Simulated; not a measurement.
# C3H5NO: one molecule under many settings, part 2 of 2

Gaussian basis; the settings change from run to run. The steps go on from the part before.

### 7 revPBE0/cc-pVDZ

Set apart from the defaults: density fitting with cc-pVTZ-jkfit, relativity set to none.

in.yaml

```yaml
crystal:
  periodic: [false, false, false]
  atoms:
    - {symbol: N, position_ang: [1.113437, 0.426975, -2.120936]}
    - {symbol: C, position_ang: [0.478215, 0.069508, -0.996793]}
    - {symbol: C, position_ang: [-0.069311, -0.215103, 0.039022]}
    - {symbol: C, position_ang: [-0.743180, -0.502386, 1.292500]}
    - {symbol: O, position_ang: [-0.450572, 0.409435, 2.336877]}
    - {symbol: H, position_ang: [0.528323, 0.606352, -2.922044]}
    - {symbol: H, position_ang: [1.940222, -0.103474, -2.348183]}
    - {symbol: H, position_ang: [-1.826031, -0.544881, 1.106263]}
    - {symbol: H, position_ang: [-0.447563, -1.488057, 1.662751]}
    - {symbol: H, position_ang: [-0.440540, 1.290432, 1.953440]}
basis:
  gaussian: {orbitals: cc-pVDZ, fitting: {mean_field: cc-pVTZ-jkfit}}
hamiltonian: {xc: {name: revPBE0}, pseudopotentials: {relativity: none}}
output: {forces: true}
```

Started as:

```console
> dft run in.yaml --threads 2 --pin off --events-out ev --progress --plain --max-ram 4352MiB
```

Output (excerpt; [...] marks lines left out):

```text
Functional definition: revPBE0
  name "revPBE0"
  cite "Zhang & Yang, Phys. Rev. Lett. 80, 890 (1998) doi:10.1103/PhysRevLett.80.890"
  cite "Adamo & Barone, J. Chem. Phys. 110, 6158 (1999) doi:10.1063/1.478522"
  cite "Perdew, Burke & Ernzerhof, Phys. Rev. Lett. 77, 3865 (1996) doi:10.1103/PhysRevLett.77.3865"
[...]
545 factors; integrals over basis functions are off by at most 1.0e-1 eV
[...]
mean field -6724.42033186 eV, -247.1178892201 hartree, gradient 3.4e-5 eV, S^2 0.000000; 0 other end points of the search recorded, 0 dependent functions left out
[...]
reference -6724.42036041 eV, -247.1178902691 hartree; 19, 19 occupied and 76, 76 virtual orbitals, 545 factors
Total energy: -6724.42036041 eV, -247.1178902691 hartree
Atom 0 at     1.113437     0.426975    -2.120936 Å, force     0.188443     0.369940    -0.012957 eV/Å
Atom 1 at     0.478215     0.069508    -0.996793 Å, force     0.442981     0.169897    -0.891064 eV/Å
Atom 2 at    -0.069311    -0.215103     0.039022 Å, force    -0.506966    -0.296869     0.886614 eV/Å
Atom 3 at    -0.743180    -0.502386     1.292500 Å, force     0.056021     0.304900     0.164076 eV/Å
Atom 4 at    -0.450572     0.409435     2.336877 Å, force     0.068637    -0.159779     0.345485 eV/Å
Atom 5 at     0.528323     0.606352    -2.922044 Å, force    -0.166464    -0.014817    -0.244946 eV/Å
Atom 6 at     1.940222    -0.103474    -2.348183 Å, force     0.197162    -0.196397    -0.095438 eV/Å
Atom 7 at    -1.826031    -0.544881     1.106263 Å, force    -0.305118    -0.069354    -0.086079 eV/Å
Atom 8 at    -0.447563    -1.488057     1.662751 Å, force     0.054594    -0.268445     0.098413 eV/Å
Atom 9 at    -0.440540     1.290432     1.953440 Å, force    -0.029290     0.160923    -0.164104 eV/Å
Dipole moment:     0.053614    -0.003191    -0.675484 e Å
```

It took 1.2 s on 2 threads of Arm Neoverse V1, shared host; peak memory 0.43 GiB.

Largest force 1.064 eV/Å, dipole 3.25 D.

### 8 B97/def2-TZVPD

This run has atoms shaken by 0.03 Å.

in.yaml

```yaml
crystal:
  periodic: [false, false, false]
  atoms:
    - {symbol: N, position_ang: [1.110978, 0.399982, -2.086408]}
    - {symbol: C, position_ang: [0.501193, 0.021075, -0.977456]}
    - {symbol: C, position_ang: [-0.105707, -0.220058, 0.000409]}
    - {symbol: C, position_ang: [-0.775211, -0.488927, 1.281791]}
    - {symbol: O, position_ang: [-0.428432, 0.412774, 2.356340]}
    - {symbol: H, position_ang: [0.513007, 0.573644, -2.973062]}
    - {symbol: H, position_ang: [1.873152, -0.052128, -2.356774]}
    - {symbol: H, position_ang: [-1.850353, -0.513138, 1.109975]}
    - {symbol: H, position_ang: [-0.451553, -1.458994, 1.688702]}
    - {symbol: H, position_ang: [-0.423973, 1.337174, 1.925879]}
basis:
  gaussian: {orbitals: def2-TZVPD}
hamiltonian: {xc: {name: B97}}
output: {forces: true}
```

The command is unchanged.

Output (excerpt; [...] marks lines left out):

```text
Functional definition: B97
  name "B97"
  cite "Becke, J. Chem. Phys. 107, 8554 (1997) doi:10.1063/1.475007"
[...]
      + integral(e_c_pw_opposite_spin*poly(b97_u_opposite, cos0, cos1, cos2))
1140 factors; their error is unknown
[...]
mean field -6727.17966656 eV, -247.2192929000 hartree, gradient 2.8e-5 eV, S^2 0.000000; 0 other end points of the search recorded, 0 dependent functions left out
[...]
reference -6727.17969954 eV, -247.2192941118 hartree; 19, 19 occupied and 214, 214 virtual orbitals, 1140 factors
Total energy: -6727.17969954 eV, -247.2192941118 hartree
Atom 0 at     1.110978     0.399982    -2.086408 Å, force    -4.476736     3.023280    -2.129421 eV/Å
Atom 1 at     0.501193     0.021075    -0.977456 Å, force     1.081485     0.616034    -2.397529 eV/Å
Atom 2 at    -0.105707    -0.220058     0.000409 Å, force    -1.879927    -0.891263     3.749442 eV/Å
Atom 3 at    -0.775211    -0.488927     1.281791 Å, force     0.801969    -0.217868     0.237464 eV/Å
Atom 4 at    -0.428432     0.412774     2.356340 Å, force    -0.220623     2.233268    -1.619870 eV/Å
Atom 5 at     0.513007     0.573644    -2.973062 Å, force     1.004183    -0.280952     2.261553 eV/Å
Atom 6 at     1.873152    -0.052128    -2.356774 Å, force     4.215319    -2.462988    -1.060988 eV/Å
Atom 7 at    -1.850353    -0.513138     1.109975 Å, force    -0.306029    -0.007425     0.107968 eV/Å
Atom 8 at    -0.451553    -1.458994     1.688702 Å, force    -0.250624    -0.005484    -0.324447 eV/Å
Atom 9 at    -0.423973     1.337174     1.925879 Å, force     0.030983    -2.006602     1.175827 eV/Å
Dipole moment:     0.020229    -0.008764    -0.708069 e Å
```

Wall time 10 s (2 threads of Arm Neoverse V1, shared host); peak memory 0.56 GiB.

Largest force 5.807 eV/Å, dipole 3.40 D.

### 9 wPBEh/aug-cc-pVDZ

Set apart from the defaults: charge +1, multiplicity 2, a point charge of 0.50 e beside it.

in.yaml

```yaml
crystal:
  periodic: [false, false, false]
  atoms:
    - {symbol: N, position_ang: [1.113437, 0.426975, -2.120936]}
    - {symbol: C, position_ang: [0.478215, 0.069508, -0.996793]}
    - {symbol: C, position_ang: [-0.069311, -0.215103, 0.039022]}
    - {symbol: C, position_ang: [-0.743180, -0.502386, 1.292500]}
    - {symbol: O, position_ang: [-0.450572, 0.409435, 2.336877]}
    - {symbol: H, position_ang: [0.528323, 0.606352, -2.922044]}
    - {symbol: H, position_ang: [1.940222, -0.103474, -2.348183]}
    - {symbol: H, position_ang: [-1.826031, -0.544881, 1.106263]}
    - {symbol: H, position_ang: [-0.447563, -1.488057, 1.662751]}
    - {symbol: H, position_ang: [-0.440540, 1.290432, 1.953440]}
basis:
  gaussian: {orbitals: aug-cc-pVDZ, point_charges: [{charge: 0.50, position_ang: [5.526, 0.006, 0.225]}]}
total_charge: 1
magnetization: {spin_polarized: true, initial_magnetization: 1}
hamiltonian: {xc: {name: wPBEh}}
output: {forces: true}
```

The command is unchanged.

Output (excerpt; [...] marks lines left out):

```text
Functional definition: wPBEh
  name "wPBEh"
  cite "Heyd, Scuseria & Ernzerhof, J. Chem. Phys. 118, 8207 (2003) doi:10.1063/1.1564060"
  cite "Krukau, Vydrov, Izmaylov & Scuseria, J. Chem. Phys. 125, 224106 (2006) doi:10.1063/1.2404663"
  cite "Heyd & Scuseria, J. Chem. Phys. 120, 7274 (2004) doi:10.1063/1.1668634"
  cite "Ernzerhof & Perdew, J. Chem. Phys. 109, 3313 (1998) doi:10.1063/1.476928"
  cite "Perdew, Burke & Ernzerhof, Phys. Rev. Lett. 77, 3865 (1996) doi:10.1103/PhysRevLett.77.3865"
  parent pbe
[...]
1420 factors; their error is unknown
221 factors; integrals over basis functions are off by at most 6.4e-7 eV
[...]
mean field -6711.05278580 eV, -246.6266409633 hartree, gradient 4.9e-5 eV, S^2 0.760197; 3 other end points of the search recorded, 0 dependent functions left out
[...]
Atom 0 at     1.113437     0.426975    -2.120936 Å, force    -1.650861    -1.534081     2.088267 eV/Å
Atom 1 at     0.478215     0.069508    -0.996793 Å, force     2.846795     1.720599    -4.879784 eV/Å
Atom 2 at    -0.069311    -0.215103     0.039022 Å, force    -1.410982    -0.663865     3.387781 eV/Å
Atom 3 at    -0.743180    -0.502386     1.292500 Å, force    -0.807303    -0.198572     0.501867 eV/Å
Atom 4 at    -0.450572     0.409435     2.336877 Å, force     0.590522    -0.183662    -0.818486 eV/Å
Atom 5 at     0.528323     0.606352    -2.922044 Å, force    -0.346271     0.542401    -0.484708 eV/Å
Atom 6 at     1.940222    -0.103474    -2.348183 Å, force     0.750654     0.110369    -0.009596 eV/Å
Atom 7 at    -1.826031    -0.544881     1.106263 Å, force    -0.130916     0.004405    -0.072152 eV/Å
Atom 8 at    -0.447563    -1.488057     1.662751 Å, force     0.130069    -0.293743    -0.077844 eV/Å
Atom 9 at    -0.440540     1.290432     1.953440 Å, force    -0.171769     0.493307     0.282290 eV/Å
Dipole moment:     0.158271    -0.008207    -1.209773 e Å
```

Run time: 12 s. Hardware: 2 threads of Arm Neoverse V1, shared host; peak memory 0.5 GiB.

Largest force 5.906 eV/Å, ⟨S²⟩ 0.760.

### 10 B3LYP5/6-31G*

Options: high accuracy.

Changes to in.yaml since step 9:

```diff
@@ -14,6 +14,4 @@
 basis:
-  gaussian: {orbitals: aug-cc-pVDZ, point_charges: [{charge: 0.50, position_ang: [5.526, 0.006, 0.225]}]}
-total_charge: 1
-magnetization: {spin_polarized: true, initial_magnetization: 1}
-hamiltonian: {xc: {name: wPBEh}}
-output: {forces: true}
+  gaussian: {orbitals: "6-31G*"}
+hamiltonian: {xc: {name: B3LYP5}}
+accuracy: high
```

Launched as before.

Output (excerpt; [...] marks lines left out):

```text
Functional definition: B3LYP5
  name "B3LYP5"
  cite "Stephens, Devlin, Chabalowski & Frisch, J. Phys. Chem. 98, 11623 (1994) doi:10.1021/j100096a001"
  cite "Becke, Phys. Rev. A 38, 3098 (1988) doi:10.1103/PhysRevA.38.3098"
  cite "Lee, Yang & Parr, Phys. Rev. B 37, 785 (1988) doi:10.1103/PhysRevB.37.785"
  cite "Vosko, Wilk & Nusair, Can. J. Phys. 58, 1200 (1980) doi:10.1139/p80-159"
[...]
1887 factors; integrals over basis functions are off by at most 6.9e-9 eV
[...]
mean field -6722.96071544 eV, -247.0642493060 hartree, gradient 7.2e-8 eV, S^2 0.000000; 0 other end points of the search recorded, 0 dependent functions left out
reference -6722.96075118 eV, -247.0642506194 hartree; 19, 19 occupied and 66, 66 virtual orbitals, 1887 factors
Total energy: -6722.96075118 eV, -247.0642506194 hartree
```

Run time: 3.7 s. Hardware: 2 threads of Arm Neoverse V1, shared host; peak memory 0.43 GiB.

### 11 All runs side by side

| level | charge | multiplicity | geometry | functions | energy (eV) | time |
| --- | --- | --- | --- | --- | --- | --- |
| wB97X-V/def2-SVP | 0 | 1 | shaken | 95 | -6715.664 | 4.6 s |
| RPA/aug-cc-pVDZ | 1 | 2 | relaxed | 160 | -6703.141 | 13 s |
| wB97/ANO-RCC-VTZP | 0 | 1 | relaxed | 220 | -6732.401 | 11 s |
| r2SCANh/aug-cc-pVDZ | 1 | 2 | relaxed | 160 | -6715.325 | 17 s |
| B2GP-PLYP/x2c-TZVPPall | 0 | 1 | relaxed | 225 | -6726.823 | 18 s |
| revPBE0/cc-pVDZ | 0 | 1 | relaxed | 95 | -6724.420 | 1.2 s |
| B97/def2-TZVPD | 0 | 1 | shaken | 233 | -6727.180 | 10 s |
| wPBEh/aug-cc-pVDZ | 1 | 2 | relaxed, point charge | 160 | -6711.053 | 12 s |
| B3LYP5/6-31G* | 0 | 1 | relaxed | 85 | -6722.961 | 3.7 s |

### 12 What came out

This closing draws on all 2 parts.

```
                                         quantity                         value
                                             runs                             9
                                         quickest        revPBE0/cc-pVDZ, 1.2 s
                                          slowest  B2GP-PLYP/x2c-TZVPPall, 18 s
spread of total energies, same state and geometry                        9.4 eV
                  dipole, same state and geometry                3.25 to 3.25 D
```

What this shows: Run time spans a factor of 14, from revPBE0/cc-pVDZ to B2GP-PLYP/x2c-TZVPPall. The jobs differ in tasks and options as well as level. Total energies at one charge and spin differ by 9 eV between levels, so only differences within one level mean anything. At the PBE0-D4/def2-TZVP geometry and in the same state, runs without warnings or point charges leave forces up to 1.06 eV/Å (revPBE0/cc-pVDZ), against 5.8 eV/Å where the atoms were moved.
